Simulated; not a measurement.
# H₃O (doublet): correlated methods under varied settings at distance O1–H3 along a hydrogen transfer = 0.892 Å

What do other methods and options give for H₃O (doublet) at this geometry, and how long do they take?

Method: the settings change from run to run; program: unnamed code, Gaussian basis.

10 further runs of the same task are left out: 2 for a mislabelled method, 4 that didn't finish, 4 set aside as unsound or not needed.

**1. What is computed**

The geometry derives from fragments relaxed apart (PBE0/def2-TZVP) and kept rigid, so it is no stationary point. A hydrogen atom is moved between rigid fragments.

4 atoms, charge 0, spin multiplicity 2.

Atoms are counted from 1 here; the program's logs count them from 0.

Bond lengths: O1–H2 0.960 Å, O1–H3 0.892 Å. Angles: H2–O1–H3 105.1°.

Geometry (Å):

| atom | x (Å) | y (Å) | z (Å) |
| --- | --- | --- | --- |
| O1 | -0.1494 | -0.0491 | 0.0000 |
| H2 | -0.3987 | 0.8775 | 0.0000 |
| H3 | 0.7426 | -0.0491 | 0.0000 |
| H4 | 2.0276 | -0.0491 | 0.0000 |

**2. CASCI(7,5)/cc-pVDZ**

in.yaml

```yaml
crystal:
  periodic: [false, false, false]
  atoms:
    - {symbol: O, position_ang: [-0.149401, -0.049094, 0.000000]}
    - {symbol: H, position_ang: [-0.398710, 0.877481, 0.000000]}
    - {symbol: H, position_ang: [0.742599, -0.049094, 0.000000]}
    - {symbol: H, position_ang: [2.027599, -0.049094, 0.000000]}
basis:
  gaussian: {orbitals: cc-pVDZ}
magnetization: {spin_polarized: false, initial_magnetization: 1}
correlation: {active_space: {window: {electrons: 7, orbitals: 5}, fixed_orbitals: true}}
```

Run with:

```sh
$ dft run in.yaml --threads 1 --pin off --events-out ev --progress --plain --max-ram 2393MiB
```

Output:

```text
Functional definition: HF
  name "HF"
  cite "Fock, Z. Phys. 61, 126 (1930) doi:10.1007/BF01340294"
  parent pbe
  exchange = exact_x
  correlation = 0
258 factors; integrals over basis functions are off by at most 1.4e-3 eV
mean field evaluation 1: about -2079.5293 eV, gradient 3.0e1 eV
mean field evaluation 2: about -2079.5299 eV, gradient 3.0e1 eV
mean field evaluation 4: about -2081.7604 eV, gradient 2.4e0 eV
mean field evaluation 8: about -2081.7942 eV, gradient 9.7e-2 eV
mean field -2081.79428529 eV, -76.5045288937 hartree, gradient 2.2e-6 eV, S^2 0.750000; 0 other end points of the search recorded, 0 dependent functions left out
reference -2081.79428529 eV, -76.5045288937 hartree; 6, 5 occupied and 23, 24 virtual orbitals, 258 factors
state -2081.83589545 eV, -76.5060580389 hartree
Total energy: -2081.83589545 eV, -76.5060580389 hartree
```

It took 0.09 s on 1 thread of Arm Neoverse V1, shared host.

From the report: 28 determinants; active occupations 2.00, 2.00, 2.00, 1.00, 0.00.

**3. CCSD(T) on ROHF/6-31++G****

in.yaml: that of step 2 with these lines changed.

```diff
@@ -8,4 +8,4 @@
 basis:
-  gaussian: {orbitals: cc-pVDZ}
+  gaussian: {orbitals: "6-31++G**"}
 magnetization: {spin_polarized: false, initial_magnetization: 1}
-correlation: {active_space: {window: {electrons: 7, orbitals: 5}, fixed_orbitals: true}}
+correlation: {method: ccsd_t, electrons: outside_noble_gas}
```

The command is unchanged.

Output (excerpt; [...] marks lines left out):

```text
Functional definition: HF
  name "HF"
  cite "Fock, Z. Phys. 61, 126 (1930) doi:10.1007/BF01340294"
  parent pbe
[...]
336 factors; integrals over basis functions are off by at most 2.6e-3 eV
[...]
mean field -2081.87641566 eV, -76.5075471290 hartree, gradient 3.0e-6 eV, S^2 0.750000; 0 other end points of the search recorded, 0 dependent functions left out
[...]
1 core orbitals not correlated: weight in the atoms' cores, before any rotation towards them, 1.000 or more for the frozen orbitals, at most 0.000 for the correlated occupied ones
reference -2081.87641566 eV, -76.5075471290 hartree; 5, 4 occupied and 31, 32 virtual orbitals, 336 factors
second order -5.53108399 eV of doubles, -0.01059716 eV of singles
cycle   1  -5.62641751 eV  change   -8.4e-2 eV  update   4.9e-2
[...]
cycle  10  -5.77182983 eV  change    4.8e-6 eV  update   7.4e-6
perturbative correction -0.09728860 eV, -0.0035752900 hartree
Total energy: -2087.74553409 eV, -76.7232332529 hartree
```

Run time: 0.67 s. Hardware: 1 thread of Arm Neoverse V1, shared host.

From the report: correlation -5.8691 eV; T1 0.015; largest double amplitude 0.04.

**4. HF/cc-pVDZ**

in.yaml: that of step 3 with these lines changed.

```diff
@@ -8,4 +8,6 @@
 basis:
-  gaussian: {orbitals: "6-31++G**"}
-magnetization: {spin_polarized: false, initial_magnetization: 1}
-correlation: {method: ccsd_t, electrons: outside_noble_gas}
+  gaussian: {orbitals: cc-pVDZ, point_charges: [{charge: -0.50, position_ang: [5.741, 0.594, 0.341]}]}
+magnetization: {spin_polarized: true, initial_magnetization: 1}
+hamiltonian: {xc: hf}
+scf: {lower_state_search: off}
+output: {orbitals: {seedname: orbitals}}
```

The command is unchanged.

Output:

```text
Functional definition: HF
  name "HF"
  cite "Fock, Z. Phys. 61, 126 (1930) doi:10.1007/BF01340294"
  parent pbe
  exchange = exact_x
  correlation = 0
these checks for a lower state are left out or cut short: stability, starts, cluster_reference, orbital_swaps, neighbouring_geometries, increment
258 factors; integrals over basis functions are off by at most 1.4e-3 eV
mean field evaluation 1: about -2079.5421 eV, gradient 2.3e1 eV
mean field evaluation 2: about -2079.5427 eV, gradient 2.3e1 eV
mean field evaluation 4: about -2081.8245 eV, gradient 2.1e0 eV
mean field evaluation 8: about -2081.8832 eV, gradient 1.3e-3 eV
mean field -2081.88318626 eV, -76.5077959441 hartree, gradient 2.7e-6 eV, S^2 0.751928; 0 other end points of the search recorded, 0 dependent functions left out
reference -2081.88318626 eV, -76.5077959441 hartree; 6, 5 occupied and 23, 24 virtual orbitals, 258 factors
Total energy: -2081.88318626 eV, -76.5077959441 hartree
Checks for a lower state left out: stability, starts, cluster_reference, orbital_swaps, neighbouring_geometries, increment
```

Wall time 0.09 s (1 thread of Arm Neoverse V1, shared host).

From the report: ⟨S²⟩ of the determinant 0.752 (pure doublet: 0.75).

**5. MP2 on ROHF/def2-SVPD**

in.yaml

```yaml
crystal:
  periodic: [false, false, false]
  atoms:
    - {symbol: O, position_ang: [-0.149401, -0.049094, 0.000000]}
    - {symbol: H, position_ang: [-0.398710, 0.877481, 0.000000]}
    - {symbol: H, position_ang: [0.742599, -0.049094, 0.000000]}
    - {symbol: H, position_ang: [2.027599, -0.049094, 0.000000]}
basis:
  gaussian: {orbitals: def2-SVPD}
magnetization: {spin_polarized: false, initial_magnetization: 1}
correlation: {method: mp2, electrons: all}
output: {forces: true}
```

The command is unchanged.

Output (excerpt; [...] marks lines left out):

```text
Functional definition: HF
  name "HF"
  cite "Fock, Z. Phys. 61, 126 (1930) doi:10.1007/BF01340294"
  parent pbe
[...]
458 factors; integrals over basis functions are off by at most 1.0e-3 eV
[...]
mean field -2080.37864646 eV, -76.4525051261 hartree, gradient 1.3e-6 eV, S^2 0.750000; 0 other end points of the search recorded, 0 dependent functions left out
[...]
reference -2080.37864646 eV, -76.4525051261 hartree; 6, 5 occupied and 41, 42 virtual orbitals, 458 factors
second order -5.98837247 eV of doubles, -0.01035634 eV of singles
[...]
Total energy: -2086.37737527 eV, -76.6729543437 hartree
Atom 0 at    -0.149401    -0.049094     0.000000 Å, force    -5.567055    -0.094948     0.000000 eV/Å
Atom 1 at    -0.398710     0.877481     0.000000 Å, force    -0.130700     0.180494    -0.000000 eV/Å
Atom 2 at     0.742599    -0.049094     0.000000 Å, force     4.505775    -0.085705    -0.000000 eV/Å
Atom 3 at     2.027599    -0.049094     0.000000 Å, force     1.191980     0.000158    -0.000000 eV/Å
Dipole moment:     0.230224     0.314636     0.000000 e Å
```

It took 0.46 s on 1 thread of Arm Neoverse V1, shared host.

**6. CCSD on ROHF/6-31G**

in.yaml: that of step 5 with these lines changed.

```diff
@@ -8,5 +8,7 @@
 basis:
-  gaussian: {orbitals: def2-SVPD}
+  gaussian: {orbitals: 6-31G}
 magnetization: {spin_polarized: false, initial_magnetization: 1}
-correlation: {method: mp2, electrons: all}
-output: {forces: true}
+hamiltonian: {pseudopotentials: {relativity: scalar}}
+correlation: {method: ccsd, electrons: valence}
+accuracy: high
+scf: {lower_state_search: off}
```

The command is unchanged.

Output (excerpt; [...] marks lines left out):

```text
Functional definition: HF
  name "HF"
  cite "Fock, Z. Phys. 61, 126 (1930) doi:10.1007/BF01340294"
  parent pbe
[...]
277 factors; integrals over basis functions are off by at most 7.3e-9 eV
[...]
mean field -2081.88804696 eV, -76.5079745715 hartree, gradient 1.4e-8 eV, S^2 0.750000; 0 other end points of the search recorded, 0 dependent functions left out
1 core orbitals not correlated: weight in the atoms' cores, before any rotation towards them, 1.000 or more for the frozen orbitals, at most 0.000 for the correlated occupied ones
reference -2081.88804696 eV, -76.5079745715 hartree; 5, 4 occupied and 9, 10 virtual orbitals, 277 factors
second order -3.43380738 eV of doubles, -0.01126843 eV of singles
cycle   1  -3.51641838 eV  change   -7.1e-2 eV  update   3.7e-2
[...]
cycle  21  -3.63569461 eV  change  -4.2e-10 eV  update  3.6e-10
Total energy: -2085.52374157 eV, -76.6415838839 hartree
Relativity: scalar
Checks for a lower state left out: stability, starts, cluster_reference, orbital_swaps, neighbouring_geometries, increment
```

It took 0.25 s on 1 thread of Arm Neoverse V1, shared host.

From the report: correlation -3.6357 eV; T1 0.012; largest double amplitude 0.05.

**7. CCSD on UHF/def2-mTZVP**

in.yaml

```yaml
crystal:
  periodic: [false, false, false]
  atoms:
    - {symbol: O, position_ang: [-0.149401, -0.049094, 0.000000]}
    - {symbol: H, position_ang: [-0.398710, 0.877481, 0.000000]}
    - {symbol: H, position_ang: [0.742599, -0.049094, 0.000000]}
    - {symbol: H, position_ang: [2.027599, -0.049094, 0.000000]}
basis:
  gaussian: {orbitals: def2-mTZVP}
magnetization: {spin_polarized: true, initial_magnetization: 1}
correlation: {method: ccsd, electrons: outside_noble_gas, diis_vectors: 2}
```

The command is unchanged.

Output (excerpt; [...] marks lines left out):

```text
Functional definition: HF
  name "HF"
  cite "Fock, Z. Phys. 61, 126 (1930) doi:10.1007/BF01340294"
  parent pbe
[...]
321 factors; integrals over basis functions are off by at most 1.2e-3 eV
[...]
mean field -2082.47390727 eV, -76.5295045407 hartree, gradient 4.2e-6 eV, S^2 0.752051; 0 other end points of the search recorded, 0 dependent functions left out
1 core orbitals not correlated: weight in the atoms' cores, before any rotation towards them, 1.000 or more for the frozen orbitals, at most 0.000 for the correlated occupied ones
reference -2082.47390727 eV, -76.5295045407 hartree; 5, 4 occupied and 27, 28 virtual orbitals, 321 factors
second order -5.71489791 eV of doubles, -0.00000000 eV of singles
cycle   1  -5.74693954 eV  change   -3.2e-2 eV  update   4.6e-2
[...]
cycle  11  -5.90086493 eV  change    5.1e-6 eV  update   1.1e-5
Total energy: -2088.37477221 eV, -76.7463573273 hartree
```

It took 0.45 s on 1 thread of Arm Neoverse V1, shared host.

From the report: ⟨S²⟩ of the determinant 0.752 (pure doublet: 0.75); correlation -5.9009 eV; T1 0.011; largest double amplitude 0.04.

**8. CCSDT(Q)/B on ROHF/6-31G**

in.yaml

```yaml
crystal:
  periodic: [false, false, false]
  atoms:
    - {symbol: O, position_ang: [-0.149401, -0.049094, 0.000000]}
    - {symbol: H, position_ang: [-0.398710, 0.877481, 0.000000]}
    - {symbol: H, position_ang: [0.742599, -0.049094, 0.000000]}
    - {symbol: H, position_ang: [2.027599, -0.049094, 0.000000]}
basis:
  gaussian: {orbitals: 6-31G, point_charges: [{charge: 1.00, position_ang: [5.562, 0.756, 0.001]}]}
magnetization: {spin_polarized: false, initial_magnetization: 1}
correlation: {method: ccsdt_q_b, electrons: outside_noble_gas}
scf: {lower_state_search: full}
output: {forces: true}
```

Same command.

Output (excerpt; [...] marks lines left out):

```text
Functional definition: HF
  name "HF"
  cite "Fock, Z. Phys. 61, 126 (1930) doi:10.1007/BF01340294"
  parent pbe
[...]
270 factors; integrals over basis functions are off by at most 2.2e-8 eV
[...]
mean field -2080.40410032 eV, -76.4534405382 hartree, gradient 1.4e-6 eV, S^2 0.750000; 4 other end points of the search recorded, 0 dependent functions left out
[...]
determinant -2080.40410032 eV, -76.4534405382 hartree, with singles and doubles -2084.05619299 eV, -76.5876524682 hartree
determinant -2077.07330592 eV, -76.3310361017 hartree, with singles and doubles -2080.25507324 eV, -76.4479638940 hartree
1 core orbitals not correlated: weight in the atoms' cores, before any rotation towards them, 1.000 or more for the frozen orbitals, at most 0.000 for the correlated occupied ones
reference -2080.40410032 eV, -76.4534405382 hartree; 5, 4 occupied and 9, 10 virtual orbitals, 270 factors
second order -3.44331419 eV of doubles, -0.01294078 eV of singles
cycle   1  -3.52790117 eV  change   -7.1e-2 eV  update   4.0e-2
[...]
cycle  14  -3.68266674 eV  change    6.6e-8 eV  update   7.9e-7
perturbative correction -0.01141473 eV, -0.0004194837 hartree
[...]
Total energy: -2084.09818179 eV, -76.5891955284 hartree
Atom 0 at    -0.149401    -0.049094     0.000000 Å, force    -5.433335    -0.149404     0.000064 eV/Å
Atom 1 at    -0.398710     0.877481     0.000000 Å, force    -0.995831     0.859047    -0.000030 eV/Å
Atom 2 at     0.742599    -0.049094     0.000000 Å, force     5.164085    -0.732345    -0.000058 eV/Å
Atom 3 at     2.027599    -0.049094     0.000000 Å, force     1.227178     0.043696     0.000015 eV/Å
Dipole moment:     0.224780     0.418823    -0.000001 e Å
```

Wall time 8 s (1 thread of Arm Neoverse V1, shared host).

From the report: correlation -3.6941 eV; T1 0.014; largest double amplitude 0.05.

**9. All runs side by side**

| level | correlated | functions | energy (eV) | time |
| --- | --- | --- | --- | --- |
| CASCI(7,5)/cc-pVDZ |  | 29 | -2081.8359 | 0.09 s |
| CCSD(T) on ROHF/6-31++G** | outside noble gas | 37 | -2087.7455 | 0.67 s |
| HF/cc-pVDZ (beside a point charge) |  | 29 | -2081.8832 | 0.09 s |
| MP2 on ROHF/def2-SVPD | all | 47 | -2086.3774 | 0.46 s |
| CCSD on ROHF/6-31G (relativity set) | valence | 15 | -2085.5237 | 0.25 s |
| CCSD on UHF/def2-mTZVP | outside noble gas | 33 | -2088.3748 | 0.45 s |
| CCSDT(Q)/B on ROHF/6-31G (beside a point charge) | outside noble gas | 15 | -2084.0982 | 8 s |

**10. What came out**

```
quantity                                                  value
    runs                                                      7
quickest                             CASCI(7,5)/cc-pVDZ, 0.09 s
 slowest  CCSDT(Q)/B on ROHF/6-31G (beside a point charge), 8 s
```

What this shows: Total energies in different bases, with other cores or another treatment of relativity can't be set against each other. CCSDT(Q)/B on ROHF/6-31G (beside a point charge) took 89 times as long as CASCI(7,5)/cc-pVDZ; the jobs differ in more than the method.
